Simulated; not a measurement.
InN:
```cif
data_In2N2
_chemical_formula_sum 'In2 N2'
_space_group_name_H-M_alt 'P63mc'
_space_group_IT_number 186
_space_group_name_Hall 'P 6c -2c'
_cell_length_a 3.58056
_cell_length_b 3.58056
_cell_length_c 5.78780
_cell_angle_alpha 90.000
_cell_angle_beta 90.000
_cell_angle_gamma 120.000
loop_
_atom_site_label
_atom_site_type_symbol
_atom_site_symmetry_multiplicity
_atom_site_Wyckoff_symbol
_atom_site_fract_x
_atom_site_fract_y
_atom_site_fract_z
_atom_site_occupancy
In1 In 2 b 0.66667 0.33333 0.00196 1
N1 N 2 b 0.33333 0.66667 0.12324 1
```

Relaxed with PBE. PBE in a plane-wave PAW code gives no gap.

Problem. What gap does HSE06 give on the same cell (PAW)?

Solution. 0.55 eV. The hybrid was solved on a coarser mesh and at special points; its gap is the smallest among all of these. On such a mesh it can open a false gap in a semimetal.

```json
[
 {"k": "Γ", "v1 PBE": "0.00", "c1 PBE": "0.00", "v1 HSE06": "0.00", "c1 HSE06": "0.55"},
 {"k": "A", "v1 PBE": "-0.42", "c1 PBE": "2.25", "v1 HSE06": "___", "c1 HSE06": "___"},
 {"k": "K", "v1 PBE": "-2.02", "c1 PBE": "4.93", "v1 HSE06": "___", "c1 HSE06": "___"},
 {"k": "H", "v1 PBE": "-1.18", "c1 PBE": "5.03", "v1 HSE06": "-1.30", "c1 HSE06": "6.27"},
 {"k": "M", "v1 PBE": "-0.82", "c1 PBE": "3.69", "v1 HSE06": "___", "c1 HSE06": "___"},
 {"k": "L", "v1 PBE": "-1.48", "c1 PBE": "3.34", "v1 HSE06": "___", "c1 HSE06": "___"}
]
```

Problem. Top valence (v1) and lowest conduction level (c1) in eV from each method's valence maximum (which need not be a listed point): supply the withheld HSE06 values.

Solution. 
- K, v1 HSE06: -2.22
- K, c1 HSE06: 5.91
- A, v1 HSE06: -0.47
- A, c1 HSE06: 3.28
- M, v1 HSE06: -0.91
- M, c1 HSE06: 4.88
- L, v1 HSE06: -1.62
- L, c1 HSE06: 4.40

Cost on shared cores: the PBE run (SCF on a 13×13×7 mesh, then bands and DOS) very roughly 40 core-seconds, the HSE06 run (SCF on 7×7×4, then a few points) roughly 2.3 core-minutes; the tasks are unlike.

Space group P6_3mc (wurtzite). The PBE relaxation kept the symmetry of its start; of distortions, only those at the zone centre were tested. The measured gap is 0.77 eV (E0, Γ; static lattice; as given in arXiv:2302.06325), which this level misses. Scalar-relativistic: spin–orbit coupling is off unless named, which matters more the heavier the elements.

Potentials: the later of the program's two PAW sets.
